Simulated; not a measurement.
# AlSiH2 (quartet): one geometry, many settings at distance Si1–Al2 = 1.966 Å

What do other methods and options give for AlSiH2 (quartet) at this geometry, and how long do they take?

The runs use an electronic-structure code, Gaussian basis; the settings change from run to run.

36 further runs of the same task are left out: 14 for a known fault of the program, 14 that didn't finish, 8 set aside as unsound or not needed.

## (1) The geometry

The geometry derives from a PBE0/def2-TZVP stationary point (not a proven minimum). One bond is set to the value named and the two fragments are kept rigid.

4 atoms, charge 0, spin multiplicity 4.

Atoms are counted from 1 here; the program's logs count them from 0.

Bond lengths: Si1–Al2 1.966 Å, Al2–H3 1.583 Å, Al2–H4 1.583 Å. Angles: Si1–Al2–H3 117.4°, Si1–Al2–H4 117.4°, H3–Al2–H4 125.2°.

## (2) HF/6-31G*

in.yaml

```yaml
crystal:
  periodic: [false, false, false]
  atoms:
    - {symbol: Si, position_ang: [0.000000, 0.000000, 1.024436]}
    - {symbol: Al, position_ang: [0.000000, 0.000000, -0.941564]}
    - {symbol: H, position_ang: [0.000000, 1.405470, -1.670214]}
    - {symbol: H, position_ang: [0.000000, -1.405470, -1.670214]}
basis:
  gaussian: {orbitals: "6-31G*"}
magnetization: {spin_polarized: false, initial_magnetization: 3}
hamiltonian: {xc: hf}
accuracy: high
output: {forces: true, orbitals: {seedname: orbitals}}
```

Launch:

```sh
$ dft run in.yaml --threads 1 --pin off --events-out ev --progress --plain --max-ram 2393MiB
```

The program printed:

```text
Functional definition: HF
  name "HF"
  cite "Fock, Z. Phys. 61, 126 (1930) doi:10.1007/BF01340294"
  parent pbe
  exchange = exact_x
  correlation = 0
800 factors; integrals over basis functions are off by at most 3.9e-9 eV
mean field evaluation 1: about -14470.9463 eV, gradient 8.2e0 eV
mean field evaluation 2: about -14470.9886 eV, gradient 8.3e0 eV
mean field evaluation 4: about -14472.0205 eV, gradient 1.0e0 eV
mean field evaluation 8: about -14472.0610 eV, gradient 2.7e-1 eV
mean field evaluation 16: about -14472.0649 eV, gradient 1.8e-8 eV
mean field -14472.06493085 eV, -531.8385766906 hartree, gradient 1.7e-8 eV, S^2 3.750000; 0 other end points of the search recorded, 0 dependent functions left out
the calculation of the forces begins
reference -14472.06493085 eV, -531.8385766906 hartree; 16, 13 occupied and 26, 29 virtual orbitals, 800 factors
Total energy: -14472.06493085 eV, -531.8385766906 hartree
Atom 0 at     0.000000     0.000000     1.024436 Å, force     0.000000     0.000000     9.080943 eV/Å
Atom 1 at     0.000000     0.000000    -0.941564 Å, force     0.000000     0.000000    -8.530332 eV/Å
Atom 2 at     0.000000     1.405470    -1.670214 Å, force    -0.000000    -0.045457    -0.275306 eV/Å
Atom 3 at     0.000000    -1.405470    -1.670214 Å, force    -0.000000     0.045457    -0.275306 eV/Å
Dipole moment:     0.000000     0.000000     0.155177 e Å
```

Run time: 0.66 s. Hardware: 1 thread of Intel Xeon 6975P-C, shared host.

## (3) CASSCF(9,7)/def2-SVP

in.yaml, as its differences from that of step 2:

```diff
@@ -8,6 +8,5 @@
 basis:
-  gaussian: {orbitals: "6-31G*"}
+  gaussian: {orbitals: def2-SVP}
 magnetization: {spin_polarized: false, initial_magnetization: 3}
-hamiltonian: {xc: hf}
-accuracy: high
-output: {forces: true, orbitals: {seedname: orbitals}}
+correlation: {active_space: {window: {electrons: 9, orbitals: 7}}}
+output: {forces: true}
```

Launched as before.

The program printed:

```text
Functional definition: HF
  name "HF"
  cite "Fock, Z. Phys. 61, 126 (1930) doi:10.1007/BF01340294"
  parent pbe
  exchange = exact_x
  correlation = 0
428 factors; integrals over basis functions are off by at most 1.1e-3 eV
mean field evaluation 1: about -14467.1606 eV, gradient 8.6e0 eV
mean field evaluation 2: about -14467.1649 eV, gradient 8.6e0 eV
mean field evaluation 4: about -14468.2025 eV, gradient 1.1e0 eV
mean field evaluation 8: about -14468.2488 eV, gradient 1.6e-2 eV
mean field -14468.24884276 eV, -531.6983380401 hartree, gradient 2.1e-6 eV, S^2 3.750000; 0 other end points of the search recorded, 0 dependent functions left out
reference -14468.24884276 eV, -531.6983380401 hartree; 16, 13 occupied and 30, 33 virtual orbitals, 428 factors
state -14468.63763939 eV, -531.7126260526 hartree
the calculation of the forces begins
WARN: the results are in doubt because the forces break the atoms' symmetry
Total energy: -14468.63763939 eV, -531.7126260526 hartree
Atom 0 at     0.000000     0.000000     1.024436 Å, force     0.000000    -0.004126     9.086865 eV/Å
Atom 1 at     0.000000     0.000000    -0.941564 Å, force    -0.000000    -0.289165    -8.415627 eV/Å
Atom 2 at     0.000000     1.405470    -1.670214 Å, force     0.000000     0.215200    -0.414531 eV/Å
Atom 3 at     0.000000    -1.405470    -1.670214 Å, force    -0.000000     0.078091    -0.256707 eV/Å
Dipole moment:     0.000000     0.027433     0.164046 e Å
In doubt: the forces break the atoms' symmetry
```

Run time: 1.8 s. Hardware: 1 thread of Intel Xeon 6975P-C, shared host.

From the report: 245 determinants; active occupations 2.00, 2.00, 1.98, 1.00, 1.00, 1.00, 0.02. Mind the lines of doubt at the end of the log.

## (4) BCCD(T) on ROHF/cc-pVDZ

in.yaml, as its differences from that of step 3:

```diff
@@ -8,5 +8,6 @@
 basis:
-  gaussian: {orbitals: def2-SVP}
+  gaussian: {orbitals: cc-pVDZ}
 magnetization: {spin_polarized: false, initial_magnetization: 3}
-correlation: {active_space: {window: {electrons: 9, orbitals: 7}}}
+correlation: {method: bccd_t, electrons: valence}
+scf: {omitted_lower_state_checks: [cluster_reference]}
 output: {forces: true}
```

Same command.

The program printed:

```text
Functional definition: HF
  name "HF"
  cite "Fock, Z. Phys. 61, 126 (1930) doi:10.1007/BF01340294"
  parent pbe
  exchange = exact_x
  correlation = 0
these checks for a lower state are left out or cut short: cluster_reference
451 factors; integrals over basis functions are off by at most 8.6e-4 eV
mean field evaluation 1: about -14471.7708 eV, gradient 8.4e0 eV
mean field evaluation 2: about -14471.7756 eV, gradient 8.4e0 eV
mean field evaluation 4: about -14472.8206 eV, gradient 1.0e0 eV
mean field evaluation 8: about -14472.8641 eV, gradient 1.5e-2 eV
mean field -14472.86411229 eV, -531.8679460670 hartree, gradient 3.0e-6 eV, S^2 3.750000; 0 other end points of the search recorded, 0 dependent functions left out
10 core orbitals not correlated: weight in the atoms' cores, before any rotation towards them, 1.000 or more for the frozen orbitals, at most 0.000 for the correlated occupied ones
reference -14472.86411229 eV, -531.8679460670 hartree; 6, 3 occupied and 30, 33 virtual orbitals, 451 factors
second order -3.17164558 eV of doubles, -0.01228404 eV of singles
cycle   1  -3.83573952 eV  change   -6.5e-1 eV  update   6.9e-2
cycle   2  -4.06878358 eV  change   -2.3e-1 eV  update   3.0e-2
cycle   3  -4.08992990 eV  change   -2.1e-2 eV  update   1.6e-2
cycle   4  -4.08757536 eV  change    2.4e-3 eV  update   6.6e-3
cycle   5  -4.08569057 eV  change    1.9e-3 eV  update   2.5e-3
cycle   6  -4.08553160 eV  change    1.6e-4 eV  update   6.4e-4
cycle   7  -4.08598436 eV  change   -4.5e-4 eV  update   2.0e-4
cycle   8  -4.08597030 eV  change    1.4e-5 eV  update   8.3e-5
cycle   9  -4.08591924 eV  change    5.1e-5 eV  update   3.0e-5
cycle  10  -4.08594190 eV  change   -2.3e-5 eV  update   9.3e-6
cycle  11  -4.08594226 eV  change   -3.6e-7 eV  update   3.4e-6
cycle  12  -4.08594252 eV  change   -2.6e-7 eV  update   1.3e-6
perturbative correction -0.10881336 eV, -0.0039988174 hartree
the calculation of the forces begins
mean field evaluation 16: about -14472.8641 eV, gradient 3.0e-6 eV
Total energy: -14477.05886817 eV, -532.0221005023 hartree
Atom 0 at     0.000000     0.000000     1.024436 Å, force     0.000000    -0.000000     9.232060 eV/Å
Atom 1 at     0.000000     0.000000    -0.941564 Å, force    -0.000000    -0.000000    -8.727067 eV/Å
Atom 2 at     0.000000     1.405470    -1.670214 Å, force    -0.000000     0.064781    -0.252496 eV/Å
Atom 3 at     0.000000    -1.405470    -1.670214 Å, force    -0.000000    -0.064781    -0.252496 eV/Å
Dipole moment:    -0.000000     0.000000     0.134152 e Å
Checks for a lower state left out: cluster_reference
```

Run time: 1.8 s. Hardware: 1 thread of Intel Xeon 6975P-C, shared host.

From the report: correlation -4.1948 eV; largest double amplitude 0.05.

## (5) NEVPT4(SD)(5,7)/STO-3G

in.yaml, as its differences from that of step 4:

```diff
@@ -8,6 +8,5 @@
 basis:
-  gaussian: {orbitals: cc-pVDZ}
+  gaussian: {orbitals: STO-3G}
 magnetization: {spin_polarized: false, initial_magnetization: 3}
-correlation: {method: bccd_t, electrons: valence}
-scf: {omitted_lower_state_checks: [cluster_reference]}
-output: {forces: true}
+correlation: {method: fic_nevpt4_sd, electrons: all, active_space: {window: {electrons: 5, orbitals: 7}, states: [{multiplicity: 4, weights: [0.5, 0.5, 0.5, 1]}], root: 1}}
+scf: {lower_state_search: off}
```

Launched as before.

The program printed:

```text
Functional definition: HF
  name "HF"
  cite "Fock, Z. Phys. 61, 126 (1930) doi:10.1007/BF01340294"
  parent pbe
  exchange = exact_x
  correlation = 0
these checks for a lower state are left out or cut short: stability, starts, cluster_reference, orbital_swaps, neighbouring_geometries, increment
340 factors; integrals over basis functions are off by at most 2.6e-8 eV
mean field evaluation 1: about -14301.2421 eV, gradient 1.1e1 eV
mean field evaluation 2: about -14301.2438 eV, gradient 1.1e1 eV
mean field evaluation 4: about -14302.4901 eV, gradient 1.4e0 eV
mean field evaluation 8: about -14302.5504 eV, gradient 1.0e-2 eV
mean field -14302.55037368 eV, -525.6090316160 hartree, gradient 2.2e-6 eV, S^2 3.750000; 0 other end points of the search recorded, 0 dependent functions left out
reference -14302.55037368 eV, -525.6090316160 hartree; 16, 13 occupied and 4, 7 virtual orbitals, 340 factors
state -14302.99090115 eV, -525.6252207017 hartree
state -14296.79590781 eV, -525.3975588956 hartree
state -14296.44207690 eV, -525.3845558496 hartree
state -14295.72191225 eV, -525.3580902870 hartree
state -14302.99090115 eV, -525.6252207017 hartree; corrected -14304.29119208 eV, -525.6730055123 hartree
state -14296.79590781 eV, -525.3975588956 hartree; corrected -14298.51255874 eV, -525.4606446539 hartree
state -14296.44207690 eV, -525.3845558496 hartree; corrected -14298.16413744 eV, -525.4478404072 hartree
state -14295.72191225 eV, -525.3580902870 hartree; corrected -14297.54877457 eV, -525.4252262388 hartree
Total energy: -14298.51255874 eV, -525.4606446539 hartree
Checks for a lower state left out: stability, starts, cluster_reference, orbital_swaps, neighbouring_geometries, increment
```

It took 1.4 s on 1 thread of Intel Xeon 6975P-C, shared host.

From the report: 130 determinants; active occupations (of the averaged states) 1.52, 1.20, 1.05, 0.80, 0.40, 0.03, 0.01.

## (6) CCSDT(Q)/B/STO-3G

in.yaml

```yaml
crystal:
  periodic: [false, false, false]
  atoms:
    - {symbol: Si, position_ang: [0.000000, 0.000000, 1.024436]}
    - {symbol: Al, position_ang: [0.000000, 0.000000, -0.941564]}
    - {symbol: H, position_ang: [0.000000, 1.405470, -1.670214]}
    - {symbol: H, position_ang: [0.000000, -1.405470, -1.670214]}
basis:
  gaussian: {orbitals: STO-3G}
magnetization: {spin_polarized: true, initial_magnetization: 3}
hamiltonian: {xc: {name: PBE}}
correlation: {method: ccsdt_q_b, electrons: outside_noble_gas}
scf: {lower_state_search: light}
```

Launched as before.

The program printed:

```text
Functional definition: PBE
  name "PBE"
  cite "Perdew, Burke & Ernzerhof, Phys. Rev. Lett. 77, 3865 (1996) doi:10.1103/PhysRevLett.77.3865"
  parent pbe
  parameter kappa = 0.804
  parameter beta = 0.06672455060314922
  exchange = pbe_x(kappa = kappa, mu = beta*pi^2/3)
  correlation = pbe_c(beta = beta)
340 factors; integrals over basis functions are off by at most 2.6e-8 eV
mean field evaluation 1: about -14319.8088 eV, gradient 1.4e1 eV
mean field evaluation 2: about -14319.7890 eV, gradient 1.4e1 eV
mean field evaluation 4: about -14321.2600 eV, gradient 2.2e0 eV
mean field evaluation 8: about -14321.3218 eV, gradient 3.3e-3 eV
mean field evaluation 16: about -14321.3218 eV, gradient 1.5e-6 eV
mean field -14321.32181778 eV, -526.2988694629 hartree, gradient 1.5e-6 eV, S^2 3.750124; 0 other end points of the search recorded, 0 dependent functions left out
10 core orbitals not correlated: weight in the atoms' cores, before any rotation towards them, 0.999 or more for the frozen orbitals, at most 0.001 for the correlated occupied ones
reference -14301.91218162 eV, -525.5855784902 hartree; 6, 3 occupied and 4, 7 virtual orbitals, 340 factors
second order -1.20757028 eV of doubles, -0.23191813 eV of singles
cycle   1  -1.74533581 eV  change   -3.1e-1 eV  update   5.9e-2
cycle   2  -1.96247110 eV  change   -2.2e-1 eV  update   2.6e-2
cycle   3  -1.97099268 eV  change   -8.5e-3 eV  update   5.4e-3
cycle   4  -1.97216674 eV  change   -1.2e-3 eV  update   2.4e-3
cycle   5  -1.97180115 eV  change    3.7e-4 eV  update   5.8e-4
cycle   6  -1.97140820 eV  change    3.9e-4 eV  update   2.2e-4
cycle   7  -1.97133285 eV  change    7.5e-5 eV  update   7.5e-5
cycle   8  -1.97136420 eV  change   -3.1e-5 eV  update   2.8e-5
cycle   9  -1.97135220 eV  change    1.2e-5 eV  update   9.3e-6
cycle  10  -1.97135099 eV  change    1.2e-6 eV  update   3.5e-6
cycle  11  -1.97135021 eV  change    7.8e-7 eV  update   1.4e-6
cycle  12  -1.97135129 eV  change   -1.1e-6 eV  update   4.9e-7
perturbative correction -0.00055271 eV, -0.0000203118 hartree
Total energy: -14303.88408562 eV, -525.6580446256 hartree
```

Run time: 1.7 s. Hardware: 1 thread of Intel Xeon 6975P-C, shared host.

From the report: ⟨S²⟩ of the determinant 3.750 (pure quartet: 3.75); correlation -1.9719 eV; T1 0.036; largest double amplitude 0.07. The orbitals are Kohn-Sham ones, so correlation energy and T1 don't compare with those on Hartree-Fock orbitals.

## (7) The runs in one table

Where basis and cores are those of an earlier UCCSDT(Q)/cc-pVDZ run (-14477.0934 eV), and the state is the same kind, the miss against it is given. † marks a result that the program doubts.

| level | correlated | functions | energy (eV) | from UCCSDT(Q) (meV) | time |
| --- | --- | --- | --- | --- | --- |
| HF/6-31G* |  | 42 | -14472.0649 |  | 0.66 s |
| CASSCF(9,7)/def2-SVP † |  | 46 | -14468.6376 |  | 1.8 s |
| BCCD(T) on ROHF/cc-pVDZ | valence | 46 | -14477.0589 | 34.5 | 1.8 s |
| NEVPT4(SD)(5,7)/STO-3G (excited root 1 of an average) | all | 20 | -14298.5126 |  | 1.4 s |
| CCSDT(Q)/B/STO-3G (on PBE orbitals) | outside noble gas | 20 | -14303.8841 |  | 1.7 s |

## (8) Results

| quantity | value |
| --- | --- |
| runs | 5 |
| quickest | HF/6-31G*, 0.66 s |
| slowest | BCCD(T) on ROHF/cc-pVDZ, 1.8 s |

What this shows: Total energies in different bases, with other cores or another treatment of relativity can't be set against each other. BCCD(T) on ROHF/cc-pVDZ took 3 times as long as HF/6-31G*; the jobs differ in more than the method.
